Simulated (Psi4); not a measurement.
# CH2ClF (chlorofluoromethane): CAM-B3LYP/aug-cc-pVDZ

Aim: the vertical ionisation energy of CH2ClF (chlorofluoromethane) at CAM-B3LYP/aug-cc-pVDZ, from 2 runs. 

The results are computed with Psi4 1.11.

1 further run of the same task is left out (set aside as unsound or not needed).

**The experiment to reproduce.**

From NIST CCCBDB, for the gas: dipole moment 1.82 D.

The runs below are set against these values where they give the same quantity.

## 1. The system as given

CH2ClF: 5 atoms, total charge 0, spin state singlet. SMILES: `FCCl`. The coordinates come from a PBE0-D4/def2-TZVP relaxation.

Bond lengths: F1–C2 1.355 Å, C2–Cl3 1.766 Å, C2–H4 1.089 Å, C2–H5 1.089 Å. Angles: F1–C2–Cl3 110.5°, F1–C2–H4 109.3°, F1–C2–H5 109.3°, Cl3–C2–H4 107.8°, Cl3–C2–H5 107.8°, H4–C2–H5 112.3°.

## 2. Energy and forces at CAM-B3LYP/aug-cc-pVDZ

The input, ch2clf.xyz:

```xyz
5
CH2ClF
F     -0.970450     0.560520     0.766500
C      0.083560     0.089320     0.058070
Cl    -0.422970    -1.232890    -0.998060
H      0.832130    -0.302600     0.745580
H      0.477720     0.885670    -0.572080
```

The input, ch2clf_ase.py:

```python
import numpy as np
from ase.calculators.psi4 import Psi4
from ase.io import read

a = read('ch2clf.xyz')
calc = Psi4(atoms=a, method='cam-b3lyp', basis='aug-cc-pVDZ', memory='2200MB', num_threads=1, charge=0, multiplicity=1, label='calc')
calc.psi4.set_options({'puream': True, 'e_convergence': 1e-09, 'd_convergence': 1e-08, 'scf_type': 'pk', 'dft_radial_points': 99, 'dft_spherical_points': 590})
a.calc = calc

forces = a.get_forces()
print(f'energy: {a.get_potential_energy():.6f} eV')
print('forces / eV A^-1')
print(np.round(forces, 5))
```

Launch:

```console
$ python ch2clf_ase.py
```

calc.dat:

```text
[...]
  Running in c1 symmetry.
[...]
  Nuclear repulsion =  101.669889195457586
[...]
  Multiplicity = 1
[...]
  Nalpha       = 17
  Nbeta        = 17
[...]
    Number of basis functions: 91
[...]
   @RKS iter   1:  -599.28864487150304   -2.65060e-01   3.46451e-03 DIIS/ADIIS
[...]
   @RKS iter  11:  -599.33392051227645   -3.29692e-12   3.65076e-09 DIIS
[...]
    Orbital Energies [Eh]
    ---------------------
    Doubly Occupied:
       1A   -101.629018     2A    -24.806381     3A    -10.408716
       4A     -9.547732     5A     -7.311212     6A     -7.301683
       7A     -7.301075     8A     -1.327797     9A     -0.957879
      10A     -0.772581    11A     -0.613556    12A     -0.613133
      13A     -0.573690    14A     -0.466470    15A     -0.453745
      16A     -0.397139    17A     -0.379675
[...]
  @RKS Final Energy:  -599.33392051227645
   => Energetics <=
    Nuclear Repulsion Energy =            101.6698891954575856
    One-Electron Energy =               -1028.9396134869321031
    Two-Electron Energy =                 361.7820667910402221
    DFT Exchange-Correlation Energy =     -33.8462630118422325
    Empirical Dispersion Energy =           0.0000000000000000
    VV10 Nonlocal Energy =                  0.0000000000000000
    Total Energy =                       -599.3339205122765634
[...]
 Multipole Moments:
 ------------------------------------------------------------------------------------
     Multipole            Electronic (a.u.)      Nuclear  (a.u.)        Total (a.u.)
 ------------------------------------------------------------------------------------
 L = 1.  Multiply by 2.5417464519 to convert [e a0] to [Debye]
 Dipole X            :         -1.8521736            2.5379658            0.6857921
 Dipole Y            :         -0.8945881            1.1537883            0.2592002
 Dipole Z            :         -0.3085639            0.3578521            0.0492882
 Magnitude           :                                                    0.7347959
[...]
  -Total Gradient:
     Atom            X                  Y                   Z
    ------   -----------------  -----------------  -----------------
       1        0.008569448322    -0.003347836867    -0.005323583455
       2       -0.008639313462     0.000063261633     0.002378562565
       3        0.002861982047     0.005306534682     0.004015835751
       4       -0.001996506907     0.001023073620    -0.002789268392
       5       -0.000784398104    -0.003042069447     0.001718110287
[...]
```

On the terminal:

```text
energy: -16308.706669 eV
forces / eV A^-1
[[-0.44066  0.17215  0.27375]
 [ 0.44425 -0.00325 -0.12231]
 [-0.14717 -0.27287 -0.2065 ]
 [ 0.10266 -0.05261  0.14343]
 [ 0.04034  0.15643 -0.08835]]
```

Wall time 23 s (1 thread of Intel Xeon 6975P-C (Granite Rapids), shared host); peak memory 1.3 GiB.

## 3. The doublet cation, same level

The input, ch2clf.inp:

```
memory 2200 mb

molecule {
  1 2
  F     -0.970450     0.560520     0.766500
  C      0.083560     0.089320     0.058070
  Cl    -0.422970    -1.232890    -0.998060
  H      0.832130    -0.302600     0.745580
  H      0.477720     0.885670    -0.572080
  symmetry c1
}

set globals {
  basis aug-cc-pVDZ
  reference uks
  puream true
  e_convergence 1e-09
  d_convergence 1e-08
  scf_type pk
  dft_radial_points 99
  dft_spherical_points 590
  maxiter 100
}

result = gradient("cam-b3lyp")
print_variables()
```

Launch:

```console
$ psi4 -n 1 ch2clf.inp ch2clf.out
```

ch2clf.out:

```text
[...]
  Running in c1 symmetry.
[...]
  Nuclear repulsion =  101.669889195457586
[...]
  Multiplicity = 2
[...]
  Nalpha       = 17
  Nbeta        = 16
[...]
    Number of basis functions: 91
[...]
   @UKS iter   1:  -598.84345723909962    1.80128e-01   3.70396e-03 ADIIS/DIIS
[...]
   @UKS iter  13:  -598.90185528956602   -1.09139e-11   9.65860e-09 DIIS
[...]
   @S^2 Observed:                7.534777959E-01
[...]
    Orbital Energies [Eh]
    ---------------------
    Alpha Occupied:
       1A   -102.010484     2A    -25.057683     3A    -10.688304
       4A     -9.922993     5A     -7.691982     6A     -7.681475
       7A     -7.671739     8A     -1.575644     9A     -1.298961
      10A     -1.057592    11A     -0.888128    12A     -0.867313
      13A     -0.856641    14A     -0.767433    15A     -0.727835
      16A     -0.715251    17A     -0.699408
    Alpha Virtual:
      18A     -0.217339    19A     -0.156190    20A     -0.135658
      21A     -0.117536    22A     -0.098971    23A     -0.065943
      24A     -0.063693    25A     -0.050059    26A     -0.029782
[...]
  @UKS Final Energy:  -598.90185528956602
   => Energetics <=
    Nuclear Repulsion Energy =            101.6698891954575856
    One-Electron Energy =               -1018.5137012473969662
    Two-Electron Energy =                 351.5547562273107474
    DFT Exchange-Correlation Energy =     -33.6127994649373605
    Empirical Dispersion Energy =           0.0000000000000000
    VV10 Nonlocal Energy =                  0.0000000000000000
    Total Energy =                       -598.9018552895659013
[...]
 Multipole Moments:
 ------------------------------------------------------------------------------------
     Multipole            Electronic (a.u.)      Nuclear  (a.u.)        Total (a.u.)
 ------------------------------------------------------------------------------------
 L = 1.  Multiply by 2.5417464519 to convert [e a0] to [Debye]
 Dipole X            :         -1.4821521            2.5379658            1.0558137
 Dipole Y            :         -1.3612301            1.1537883           -0.2074418
 Dipole Z            :         -0.8289069            0.3578521           -0.4710548
 Magnitude           :                                                    1.1745924
[...]
  -Total Gradient:
     Atom            X                  Y                   Z
    ------   -----------------  -----------------  -----------------
       1       -0.017076080095     0.008741737985     0.012476633214
       2        0.046901602776    -0.007807060199    -0.019657115462
       3       -0.004015345778    -0.001658886777    -0.000415977145
       4       -0.015458091595     0.008942674214    -0.005715331871
       5       -0.010340862575    -0.008215886323     0.013311098165
[...]
```

It took 31 s on 1 thread of Intel Xeon 6975P-C (Granite Rapids), shared host; peak memory 1.2 GiB.

## 4. Outcome

At CAM-B3LYP/aug-cc-pVDZ:

| quantity | value |
| --- | --- |
| singlet CH2ClF: total energy | -599.33392 Eh |
| singlet CH2ClF: dipole moment | 1.87 D |
| singlet CH2ClF: HOMO energy | -10.33 eV |
| singlet CH2ClF: LUMO energy | 0.27 eV |
| singlet CH2ClF: HOMO–LUMO gap | 10.60 eV |
| singlet CH2ClF: largest force on an atom | 0.547 eV/Å |
| doublet cation: total energy | -598.90186 Eh |
| doublet cation: HOMO energy (highest over α and β) | -19.03 eV |
| doublet cation: LUMO energy (lowest over α and β) | -13.20 eV |
| doublet cation: ⟨S²⟩ | 0.753 |
| doublet cation: largest force on an atom | 2.646 eV/Å |
| vertical ionisation energy (to the doublet cation) | 11.757 eV |

In words: The vertical ionisation energy comes to 11.76 eV (1134 kJ/mol). The largest force (singlet CH2ClF) is 0.55 eV/Å: the shape isn't a stationary point for this species at this level. −ε(HOMO) before ionisation, 10.33 eV, is 1.43 eV below this ionisation energy. At CAM-B3LYP/aug-cc-pVDZ: Experiment gives 1.82 D for the dipole moment (NIST CCCBDB), so the computed value is 0.05 D (2.6 %) too high.
